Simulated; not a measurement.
**CH+ (singlet): correlated methods under varied settings at distance C1–H2 = 1.833 Å**

What do other methods and options give for CH+ (singlet) at this geometry, and how long do they take?

Computed with an electronic-structure code, Gaussian basis. Level: the settings change from run to run.

18 further runs of the same task are left out: 12 that didn't finish, 6 set aside as unsound or not needed.

**1. The geometry**

The geometry derives from a PBE0/def2-TZVP stationary point (not a proven minimum). One bond is set to the value named and the two fragments are kept rigid.

2 atoms, charge 1, spin multiplicity 1.

Atoms are counted from 1 here; the program's logs count them from 0.

No contacts short enough for the rule that draws bonds.

**2. CISDTQ/6-31G**

Input file in.yaml:

```yaml
crystal:
  periodic: [false, false, false]
  atoms:
    - {symbol: C, position_ang: [0.000000, 0.000000, 0.000000]}
    - {symbol: H, position_ang: [0.000000, 0.000000, 1.833000]}
basis:
  gaussian: {orbitals: 6-31G}
total_charge: 1
correlation: {active_space: {ras: {orbitals: [2, 0, 8], electrons: 4, max_holes: 4, max_particles: 4}, fixed_orbitals: true}}
```

The run is started by

```bash
> dft run in.yaml --threads 1 --pin off --events-out ev --progress --plain --max-ram 2393MiB
```

The program printed:

```text
Functional definition: HF
  name "HF"
  cite "Fock, Z. Phys. 61, 126 (1930) doi:10.1007/BF01340294"
  parent pbe
  exchange = exact_x
  correlation = 0
159 factors; integrals over basis functions are off by at most 2.7e-4 eV
mean field evaluation 1: about -1027.9650 eV, gradient 4.9e0 eV
mean field evaluation 2: about -1027.9639 eV, gradient 4.9e0 eV
mean field evaluation 4: about -1028.1329 eV, gradient 4.7e-1 eV
mean field evaluation 8: about -1028.1340 eV, gradient 2.2e-4 eV
mean field -1028.13401162 eV, -37.7832280326 hartree, gradient 3.6e-6 eV, S^2 0.000000; 0 other end points of the search recorded, 0 dependent functions left out
reference -1028.13401162 eV, -37.7832280326 hartree; 3, 3 occupied and 8, 8 virtual orbitals, 159 factors
state -1030.95134342 eV, -37.8867630667 hartree
Total energy: -1030.95134342 eV, -37.8867630667 hartree
```

Run time: 0.06 s. Hardware: 1 thread of AMD EPYC 9R45, shared host.

From the report: 593 determinants.

**3. MP2 on UHF/STO-3G**

Input file in.yaml:

```yaml
crystal:
  periodic: [false, false, false]
  atoms:
    - {symbol: C, position_ang: [0.000000, 0.000000, 0.000000]}
    - {symbol: H, position_ang: [0.000000, 0.000000, 1.833000]}
basis:
  gaussian: {orbitals: STO-3G}
total_charge: 1
magnetization: {spin_polarized: true, initial_magnetization: 0}
hamiltonian: {pseudopotentials: {relativity: scalar}}
correlation: {method: mp2, electrons: valence}
```

Launched as before.

The program printed, cut to the lines that bear on the results:

```text
Functional definition: HF
  name "HF"
  cite "Fock, Z. Phys. 61, 126 (1930) doi:10.1007/BF01340294"
  parent pbe
[...]
71 factors; integrals over basis functions are off by at most 2.1e-6 eV
[...]
mean field -1017.17225947 eV, -37.3803910715 hartree, gradient 2.5e-6 eV, S^2 0.924686; 18 other end points of the search recorded, 0 dependent functions left out
1 core orbitals not correlated: weight in the atoms' cores, before any rotation towards them, 1.000 or more for the frozen orbitals, at most 0.000 for the correlated occupied ones
reference -1017.17225947 eV, -37.3803910715 hartree; 2, 2 occupied and 3, 3 virtual orbitals, 71 factors
second order -0.51847035 eV of doubles, -0.00000000 eV of singles
Total energy: -1017.69072983 eV, -37.3994445056 hartree
Relativity: scalar
```

Run time: 0.09 s. Hardware: 1 thread of AMD EPYC 9R45, shared host.

From the report: ⟨S²⟩ of the determinant 0.925 (pure singlet: 0.00). The determinant is far from a pure spin state, so its energy mixes those of several spin states (harmless only where they are near-degenerate, as at dissociation).

**4. CCSD/6-31++G****

Input file in.yaml:

```yaml
crystal:
  periodic: [false, false, false]
  atoms:
    - {symbol: C, position_ang: [0.000000, 0.000000, 0.000000]}
    - {symbol: H, position_ang: [0.000000, 0.000000, 1.833000]}
basis:
  gaussian: {orbitals: "6-31++G**"}
total_charge: 1
magnetization: {spin_polarized: true, initial_magnetization: 0}
hamiltonian: {xc: {name: B3LYP}}
correlation: {method: ccsd, electrons: outside_noble_gas}
```

Same command.

The program printed, cut to the lines that bear on the results:

```text
Functional definition: B3LYP
  name "B3LYP"
  cite "Stephens, Devlin, Chabalowski & Frisch, J. Phys. Chem. 98, 11623 (1994) doi:10.1021/j100096a001"
  cite "Becke, Phys. Rev. A 38, 3098 (1988) doi:10.1103/PhysRevA.38.3098"
  cite "Lee, Yang & Parr, Phys. Rev. B 37, 785 (1988) doi:10.1103/PhysRevB.37.785"
  cite "Vosko, Wilk & Nusair, Can. J. Phys. 58, 1200 (1980) doi:10.1139/p80-159"
[...]
222 factors; integrals over basis functions are off by at most 1.6e-3 eV
[...]
mean field -1034.16087468 eV, -38.0047111650 hartree, gradient 2.5e-6 eV, S^2 0.399014; 7 other end points of the search recorded, 0 dependent functions left out
1 core orbitals not correlated: weight in the atoms' cores, before any rotation towards them, 1.000 or more for the frozen orbitals, at most 0.000 for the correlated occupied ones
reference -1028.36929188 eV, -37.7918744228 hartree; 2, 2 occupied and 22, 22 virtual orbitals, 222 factors
second order -2.19672574 eV of doubles, -0.13610963 eV of singles
cycle   1  -2.75728676 eV  change   -4.3e-1 eV  update   7.7e-2
[...]
cycle  19  -3.34235121 eV  change    1.8e-6 eV  update   1.1e-6
Total energy: -1031.71164309 eV, -37.9147035642 hartree
```

Wall time 0.6 s (1 thread of AMD EPYC 9R45, shared host).

From the report: ⟨S²⟩ of the determinant 0.399 (pure singlet: 0.00); correlation -3.3424 eV; T1 0.181; largest double amplitude 0.18. The orbitals are Kohn-Sham ones, so correlation energy and T1 don't compare with those on Hartree-Fock orbitals.

**5. CCSDT on UHF/def2-mTZVP**

Input file in.yaml:

```yaml
crystal:
  periodic: [false, false, false]
  atoms:
    - {symbol: C, position_ang: [0.000000, 0.000000, 0.000000]}
    - {symbol: H, position_ang: [0.000000, 0.000000, 1.833000]}
basis:
  gaussian: {orbitals: def2-mTZVP}
total_charge: 1
magnetization: {spin_polarized: true, initial_magnetization: 0}
correlation: {method: ccsdt, electrons: valence}
accuracy: high
scf: {lower_state_search: light}
```

Launched as before.

The program printed, cut to the lines that bear on the results:

```text
Functional definition: HF
  name "HF"
  cite "Fock, Z. Phys. 61, 126 (1930) doi:10.1007/BF01340294"
  parent pbe
[...]
368 factors; integrals over basis functions are off by at most 8.8e-9 eV
[...]
mean field -1029.09072555 eV, -37.8183866214 hartree, gradient 2.4e-8 eV, S^2 0.904520; 19 other end points of the search recorded, 0 dependent functions left out
determinant -1029.09072555 eV, -37.8183866214 hartree, with singles and doubles -1031.48684192 eV, -37.9064422735 hartree
determinant -1029.04835947 eV, -37.8168296963 hartree, with singles and doubles -1031.02927281 eV, -37.8896269191 hartree
determinant -1028.92211266 eV, -37.8121902116 hartree, with singles and doubles -1031.93510930 eV, -37.9229157959 hartree
determinant -1028.48199439 eV, -37.7960161636 hartree, with singles and doubles -1031.96430925 eV, -37.9239888745 hartree
determinant -1029.09072555 eV, -37.8183866214 hartree, with singles and doubles -1031.90410641 eV, -37.9217764609 hartree
determinant -1028.92211266 eV, -37.8121902116 hartree, with singles and doubles -1031.89747351 eV, -37.9215327062 hartree
determinant -1028.48199439 eV, -37.7960161636 hartree, with singles and doubles -1031.92544971 eV, -37.9225608126 hartree
1 core orbitals not correlated: weight in the atoms' cores, before any rotation towards them, 1.000 or more for the frozen orbitals, at most 0.000 for the correlated occupied ones
reference -1028.48199439 eV, -37.7960161636 hartree; 2, 2 occupied and 19, 19 virtual orbitals, 368 factors
second order -2.29788132 eV of doubles, -0.00000000 eV of singles
cycle   1  -2.90113840 eV  change   -6.0e-1 eV  update   8.9e-2
[...]
cycle  23  -3.54211449 eV  change  -2.2e-10 eV  update  4.0e-10
Total energy: -1032.02410888 eV, -37.9261864702 hartree
```

It took 0.78 s on 1 thread of AMD EPYC 9R45, shared host.

From the report: ⟨S²⟩ of the determinant 0.000 (pure singlet: 0.00); correlation -3.5421 eV; T1 0.037; largest double amplitude 0.25.

**6. CASSCF(6,6)/def2-SVP**

Input file in.yaml:

```yaml
crystal:
  periodic: [false, false, false]
  atoms:
    - {symbol: C, position_ang: [0.000000, 0.000000, 0.000000]}
    - {symbol: H, position_ang: [0.000000, 0.000000, 1.833000]}
basis:
  gaussian: {orbitals: def2-SVP}
total_charge: 1
correlation: {active_space: {window: {electrons: 6, orbitals: 6}}}
accuracy: high
```

Same command.

The program printed:

```text
Functional definition: HF
  name "HF"
  cite "Fock, Z. Phys. 61, 126 (1930) doi:10.1007/BF01340294"
  parent pbe
  exchange = exact_x
  correlation = 0
345 factors; integrals over basis functions are off by at most 3.4e-9 eV
mean field evaluation 1: about -1027.0325 eV, gradient 5.5e0 eV
mean field evaluation 2: about -1027.0311 eV, gradient 5.5e0 eV
mean field evaluation 4: about -1027.2245 eV, gradient 5.4e-1 eV
mean field evaluation 8: about -1027.2266 eV, gradient 1.3e-4 eV
mean field -1027.22662409 eV, -37.7498821560 hartree, gradient 1.7e-8 eV, S^2 0.000000; 0 other end points of the search recorded, 0 dependent functions left out
reference -1027.22662409 eV, -37.7498821560 hartree; 3, 3 occupied and 16, 16 virtual orbitals, 345 factors
state -1029.81830317 eV, -37.8451246057 hartree
Total energy: -1029.81830317 eV, -37.8451246057 hartree
```

Wall time 0.12 s (1 thread of AMD EPYC 9R45, shared host).

From the report: 400 determinants; active occupations 2.00, 1.91, 1.82, 0.16, 0.06, 0.06.

**7. CASCI(2,4)/def2-SVP**

Input file in.yaml:

```yaml
crystal:
  periodic: [false, false, false]
  atoms:
    - {symbol: C, position_ang: [0.000000, 0.000000, 0.000000]}
    - {symbol: H, position_ang: [0.000000, 0.000000, 1.833000]}
basis:
  gaussian: {orbitals: def2-SVP, point_charges: [{charge: -0.50, position_ang: [3.810, -0.439, 0.474]}]}
total_charge: 1
correlation: {active_space: {window: {electrons: 2, orbitals: 4}, fixed_orbitals: true, states: [{multiplicity: 1, weights: [0.5, 1, 1]}]}}
output: {forces: true}
```

Launched as before.

The program printed, cut to the lines that bear on the results:

```text
Functional definition: HF
  name "HF"
  cite "Fock, Z. Phys. 61, 126 (1930) doi:10.1007/BF01340294"
  parent pbe
[...]
313 factors; integrals over basis functions are off by at most 1.3e-7 eV
[...]
mean field -1029.08518788 eV, -37.8181831157 hartree, gradient 2.5e-6 eV, S^2 0.000000; 0 other end points of the search recorded, 0 dependent functions left out
reference -1029.08518788 eV, -37.8181831157 hartree; 3, 3 occupied and 16, 16 virtual orbitals, 313 factors
state -1029.92390304 eV, -37.8490053291 hartree
state -1027.78901634 eV, -37.7705496901 hartree
state -1027.72871745 eV, -37.7683337466 hartree
[...]
Total energy: -1028.19187412 eV, -37.7853544405 hartree
Atom 0 at     0.000000     0.000000     0.000000 Å, force     0.334092    -0.038495     1.411284 eV/Å
Atom 1 at     0.000000     0.000000     1.833000 Å, force     0.126295    -0.014552    -1.414768 eV/Å
Dipole moment:     0.030304    -0.003492     0.349401 e Å
```

It took 0.09 s on 1 thread of AMD EPYC 9R45, shared host.

From the report: 16 determinants; active occupations (of the averaged states) 1.17, 0.40, 0.40, 0.03.

**8. NEVPT2(4,9)/6-31G**

Input file in.yaml:

```yaml
crystal:
  periodic: [false, false, false]
  atoms:
    - {symbol: C, position_ang: [0.000000, 0.000000, 0.000000]}
    - {symbol: H, position_ang: [0.000000, 0.000000, 1.833000]}
basis:
  gaussian: {orbitals: 6-31G}
total_charge: 1
correlation: {method: sc_nevpt2, electrons: all, active_space: {window: {electrons: 4, orbitals: 9}}}
```

Launched as before.

The program printed:

```text
Functional definition: HF
  name "HF"
  cite "Fock, Z. Phys. 61, 126 (1930) doi:10.1007/BF01340294"
  parent pbe
  exchange = exact_x
  correlation = 0
159 factors; integrals over basis functions are off by at most 2.7e-4 eV
mean field evaluation 1: about -1027.9650 eV, gradient 4.9e0 eV
mean field evaluation 2: about -1027.9639 eV, gradient 4.9e0 eV
mean field evaluation 4: about -1028.1329 eV, gradient 4.7e-1 eV
mean field evaluation 8: about -1028.1340 eV, gradient 2.2e-4 eV
mean field -1028.13401162 eV, -37.7832280326 hartree, gradient 3.6e-6 eV, S^2 0.000000; 0 other end points of the search recorded, 0 dependent functions left out; unrestricted orbitals would lower it
reference -1028.13401162 eV, -37.7832280326 hartree; 3, 3 occupied and 8, 8 virtual orbitals, 159 factors
state -1030.94531278 eV, -37.8865414450 hartree
state -1030.94531278 eV, -37.8865414450 hartree; corrected -1030.97567813 eV, -37.8876573508 hartree
Total energy: -1030.97567813 eV, -37.8876573508 hartree
```

It took 0.27 s on 1 thread of AMD EPYC 9R45, shared host.

From the report: 360 determinants; active occupations 1.91, 1.83, 0.16, 0.05, 0.05, 0.01, 0.00, 0.00, 0.00.

**9. CISDT/cc-pVDZ**

Input file in.yaml:

```yaml
crystal:
  periodic: [false, false, false]
  atoms:
    - {symbol: C, position_ang: [0.000000, 0.000000, 0.000000]}
    - {symbol: H, position_ang: [0.000000, 0.000000, 1.833000]}
basis:
  gaussian: {orbitals: cc-pVDZ}
total_charge: 1
correlation: {active_space: {ras: {orbitals: [2, 0, 16], electrons: 4, max_holes: 3, max_particles: 3}, fixed_orbitals: true}}
scf: {lower_state_search: full}
```

Same command.

The program printed:

```text
Functional definition: HF
  name "HF"
  cite "Fock, Z. Phys. 61, 126 (1930) doi:10.1007/BF01340294"
  parent pbe
  exchange = exact_x
  correlation = 0
178 factors; integrals over basis functions are off by at most 1.2e-3 eV
mean field evaluation 1: about -1028.2541 eV, gradient 5.6e0 eV
mean field evaluation 2: about -1028.2538 eV, gradient 5.6e0 eV
mean field evaluation 4: about -1028.4684 eV, gradient 6.2e-1 eV
mean field evaluation 8: about -1028.4711 eV, gradient 6.0e-5 eV
mean field -1028.47111904 eV, -37.7956165018 hartree, gradient 4.2e-7 eV, S^2 0.000000; 0 other end points of the search recorded, 0 dependent functions left out
reference -1028.47111904 eV, -37.7956165018 hartree; 3, 3 occupied and 16, 16 virtual orbitals, 178 factors
state -1031.79934844 eV, -37.9179266763 hartree
Total energy: -1031.79934844 eV, -37.9179266763 hartree
```

Run time: 0.21 s. Hardware: 1 thread of AMD EPYC 9R45, shared host.

From the report: 2,463 determinants.

**10. CASCI(4,3)/def2-TZVP**

Input file in.yaml:

```yaml
crystal:
  periodic: [false, false, false]
  atoms:
    - {symbol: C, position_ang: [0.000000, 0.000000, 0.000000]}
    - {symbol: H, position_ang: [0.000000, 0.000000, 1.833000]}
basis:
  gaussian: {orbitals: def2-TZVP}
total_charge: 1
correlation: {active_space: {window: {electrons: 4, orbitals: 3}, fixed_orbitals: true, states: [{multiplicity: 1, weights: [1, 0.5, 1, 0.5]}, {multiplicity: 3, weights: [1]}]}}
scf: {lower_state_search: full}
output: {forces: true}
```

The command is unchanged.

The program printed, cut to the lines that bear on the results:

```text
Functional definition: HF
  name "HF"
  cite "Fock, Z. Phys. 61, 126 (1930) doi:10.1007/BF01340294"
  parent pbe
[...]
427 factors; integrals over basis functions are off by at most 1.4e-7 eV
[...]
mean field -1028.65587147 eV, -37.8024060284 hartree, gradient 2.8e-6 eV, S^2 0.000000; 0 other end points of the search recorded, 0 dependent functions left out
reference -1028.65587147 eV, -37.8024060284 hartree; 3, 3 occupied and 34, 34 virtual orbitals, 427 factors
state -1029.02461136 eV, -37.8159569695 hartree
state -1026.82334629 eV, -37.7350619704 hartree
state -1023.25396587 eV, -37.6038896593 hartree
state -1015.21622297 eV, -37.3085080560 hartree
state -1028.15750981 eV, -37.7840915752 hartree
[...]
WARN: the results are in doubt because the space or a class takes a part of the degenerate orbitals at -8.2188 eV
Total energy: -1025.36396792 eV, -37.6814308043 hartree
Atom 0 at     0.000000     0.000000     0.000000 Å, force    -0.000000    -0.000000     2.857283 eV/Å
Atom 1 at     0.000000     0.000000     1.833000 Å, force     0.000000     0.000000    -2.857283 eV/Å
Dipole moment:     0.000000     0.000000     0.604713 e Å
In doubt: the space or a class takes a part of the degenerate orbitals at -8.2188 eV
```

Wall time 0.12 s (1 thread of AMD EPYC 9R45, shared host).

From the report: 5 determinants; active occupations (of the averaged states) 1.85, 1.14, 1.01. Mind the lines of doubt at the end of the log.

**11. The runs in one table**

 † marks a result that the program doubts.

```csv
level,correlated,functions,energy (eV),time
CISDTQ/6-31G,outside noble gas,11,-1030.9513,0.06 s
MP2 on UHF/STO-3G (relativity set),valence,6,-1017.6907,0.09 s
CCSD/6-31++G** (on B3LYP orbitals),outside noble gas,25,-1031.7116,0.6 s
CCSDT on UHF/def2-mTZVP,valence,22,-1032.0241,0.78 s
"CASSCF(6,6)/def2-SVP",,19,-1029.8183,0.12 s
"CASCI(2,4)/def2-SVP (mean of several states, beside a point charge)",,19,-1028.1919,0.09 s
"NEVPT2(4,9)/6-31G",all,11,-1030.9757,0.27 s
CISDT/cc-pVDZ,outside noble gas,19,-1031.7993,0.21 s
"CASCI(4,3)/def2-TZVP (mean of several states) †",,37,-1025.3640,0.12 s
```

**12. What came out**

```
quantity                            value
    runs                                9
quickest             CISDTQ/6-31G, 0.06 s
 slowest  CCSDT on UHF/def2-mTZVP, 0.78 s
```

In words: Total energies in different bases, with other cores or another treatment of relativity can't be set against each other. CCSDT on UHF/def2-mTZVP took 13 times as long as CISDTQ/6-31G; the jobs differ in more than the method.
